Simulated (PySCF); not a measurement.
# C2H4 (ethylene): BHLYP/def2-TZVP

Aim: the vertical singlet–triplet gap of C2H4 (ethylene) at BHLYP/def2-TZVP, from 2 runs. Input form: a Python script.

The calculation is run with PySCF 2.14.0.

4 further runs of the same task are left out: 4 set aside as unsound or not needed.

**Experimental background.**

Ethylene is a planar molecule of D₂h symmetry, its two CH₂ groups joined by a σ and a π bond, and the spin–spin couplings map this framework. They were measured by ¹³C NMR on gaseous, doubly enriched ¹³C₂H₄ at room temperature and extrapolated to zero density. The one-bond couplings are ¹J(C,C) = 67.92 ± 0.02 Hz and ¹J(C,H) = 156.03 ± 0.02 Hz, and ²J(C,H) is −2.55 Hz [1]. Between protons the coupling is 2.53 Hz within a CH₂ group, 11.81 Hz cis and 19.18 Hz trans across the double bond, each ± 0.02 Hz [1]. The absolute shieldings of the isolated molecule, referenced to external liquid TMS, are 64.367 ± 0.003 ppm for ¹³C and 25.462 ± 0.002 ppm for ¹H [1].

The molecular symmetry divides the vibrations into infrared-active and infrared-inactive sets. Gas-phase fundamentals quoted from earlier work include the active modes ν₇ (CH₂ wag) at 949.3, ν₁₂ (CH₂ scissoring) at 1443.5, ν₁₁ (CH stretch) at 2988.7 and ν₉ (CH stretch) at 3105.5 cm⁻¹, and the inactive ν₈ at 943 and ν₃ (scissoring) at 1342 cm⁻¹ [4]. Anharmonicity is decisive for the CH stretches, whose harmonic wavenumbers lie higher by roughly 150 cm⁻¹.

Condensed surroundings move these bands unevenly. For ethylene held in a type I clathrate hydrate at 6 K, tentative assignments put ν₇ at 949.54, a component of ν₁₂ at 1434.79, ν₁₁ at 2974.33 and ν₉ at 3090.16 cm⁻¹ [4]. The wag is thus almost unmoved, while the CH stretches fall by 14–15 cm⁻¹. Bands tentatively given to ν₈ (937.25), ν₄ (1023.79), ν₆ (1222.66) and ν₃ (1338.13 cm⁻¹) also appear there [4], presumably because the water cage lowers the symmetry. Ethylene formed by adding hydrogen atoms to C₂H₂ ice at 10 K shows ν₇ at 956 and ν₁₂ at 1437 cm⁻¹ in reflection–absorption spectra [3]; the wag is here about 7 cm⁻¹ above its gas value.

Ethylene gas flowing in argon over activated carbon gave bands at 950, 1420, 2970 and 3129 cm⁻¹ [5]. The first agrees with ν₇. The others lie 19–24 cm⁻¹ from the nearest infrared-active gas-phase fundamentals listed here, possibly because they mark maxima of rotational envelopes, and are doubtful as band origins.

The π electrons give rise to the first strong absorption in the vacuum ultraviolet. At 1 mbar, ethylene gas shows a doublet with peaks at 172.8 and 174.1 nm [6], or 7.1–7.2 eV. The peaks stand on a continuum, and added argon shifts them to the red [6]. They fall where the π→3s Rydberg transition is known to begin, overlapping the broad π→π* band, so neither is a vertical π→π* energy.

Although it has no dipole moment, the neutral molecule binds a positron: resonant annihilation in low-pressure gas gives a binding energy of 20 ± 10 meV, the wide error bar reflecting additional uncertainties in the measurement [2].

Sources

[1] "Gas-Phase Studies of NMR Shielding and Indirect Spin–Spin Coupling in 13C-Enriched Ethane and Ethylene" (2024, doi:10.3390/molecules29184460)
[2] "Effect of chlorination on positron binding to hydrocarbons: experiment and theory" (2021, arXiv:2104.05338)
[3] "Formation of complex molecules in translucent clouds: Acetaldehyde, vinyl alcohol, ketene, and ethanol via nonenergetic processing of C2H2 ice" (2020, arXiv:2002.06971)
[4] "Infrared spectroscopy of clathrate hydrates for planetary science: the ethylene case" (2021, arXiv:2104.07107)
[5] "Ethylene Elimination Using Activated Carbons Obtained from Baru (Dipteryx alata vog.) Waste and Impregnated with Copper Oxide" (2024, doi:10.3390/molecules29122717)
[6] "Absorption spectroscopy of xenon and ethylene-noble gas mixtures at high pressure: Towards Bose-Einstein condensation of vacuum ultraviolet photons" (2016, arXiv:1608.00502)

The runs below aren't set against these values.

## 1. The structure to begin with

C2H4 has 6 atoms, charge 0, and is taken as a singlet. As SMILES, `C=C`. Geometry: relaxed at GFN2-xTB.

Bond lengths: C1–C2 1.316 Å, C1–H3 1.078 Å, C1–H4 1.078 Å, C2–H5 1.078 Å, C2–H6 1.078 Å. Angles: C1–C2–H5 122.0°, C1–C2–H6 122.0°, C2–C1–H3 122.0°, C2–C1–H4 122.0°, H5–C2–H6 116.0°, H3–C1–H4 116.0°.

## 2. The energy at BHLYP/def2-TZVP

File mol.xyz:

```xyz
6
C2H4
C     -0.086880    -0.636790    -0.142220
C      0.086650     0.636720     0.142160
H      0.031180    -1.409010     0.600400
H     -0.356240    -0.969850    -1.131230
H     -0.029250     1.409080    -0.600620
H      0.354540     0.969850     1.131520
```

File job.py:

```python
from pyscf import gto, dft

mol = gto.M(
    atom='mol.xyz',
    verbose=3,
    charge=0,
    basis='def2-tzvp',
    max_memory=1860,
)

mf = dft.RKS(mol)
mf.xc = 'bhandhlyp'
mf.conv_tol = 1e-10
mf.grids.level = 5
mf.kernel()
if not mf.converged:
    mf = mf.newton().run(mf.mo_coeff, mf.mo_occ)

energy = mf.e_tot
print('E(%s) = %.9f' % ('BHLYP', energy))
```

The run is started by

```sh
OMP_NUM_THREADS=1 python job.py
```

What it wrote:

```text
converged SCF energy = -78.5648625994016
E(BHLYP) = -78.564862599
```

It took 7.2 s on 1 thread of Arm Neoverse V2, shared host; peak memory 0.41 GiB.

## 3. The triplet at the same level

File run.py:

```python
from pyscf import gto, dft

mol = gto.M(
    atom='''
C   -0.086880  -0.636790  -0.142220
C    0.086650   0.636720   0.142160
H    0.031180  -1.409010   0.600400
H   -0.356240  -0.969850  -1.131230
H   -0.029250   1.409080  -0.600620
H    0.354540   0.969850   1.131520
''',
    max_memory=1860,
    spin=2,
    verbose=3,
    basis='def2-tzvp',
)

ks = dft.UKS(mol, xc='bhandhlyp')
ks.conv_tol = 1e-10
ks.grids.level = 5
ks.kernel()
if not ks.converged:
    ks = ks.newton().run(ks.mo_coeff, ks.mo_occ)

etot = ks.e_tot
print('Final energy', etot)
```

The run is started by

```sh
OMP_NUM_THREADS=1 python run.py
```

What it wrote:

```text
WARN: HOMO -0.0430132067362301 >= LUMO -0.325712397622262

converged SCF energy = -78.4049633644096  <S^2> = 2.0082017  2S+1 = 3.0054628
Final energy -78.40496336440958
```

Run time: 14 s. Hardware: 1 thread of Arm Neoverse V2, shared host; peak memory 0.42 GiB.

## 4. Results

At BHLYP/def2-TZVP:

| quantity | value |
| --- | --- |
| singlet: total energy | -78.56486 Eh |
| singlet: dipole moment | 0.00 D |
| singlet: HOMO energy | -8.89 eV |
| singlet: LUMO energy | 1.28 eV |
| singlet: HOMO–LUMO gap | 10.18 eV |
| triplet: total energy | -78.40496 Eh |
| triplet: dipole moment | 0.00 D |
| triplet: HOMO energy (highest over α and β) | -4.48 eV |
| triplet: LUMO energy (lowest over α and β) | -2.96 eV |
| triplet: ⟨S²⟩ | 2.008 |
| vertical energy of the triplet above the singlet | 4.351 eV |

**Reading.** At this shape the triplet lies 4.35 eV (420 kJ/mol) above the singlet. Mulliken charges (singlet) run from -0.24 on C1 to +0.12 on H3.
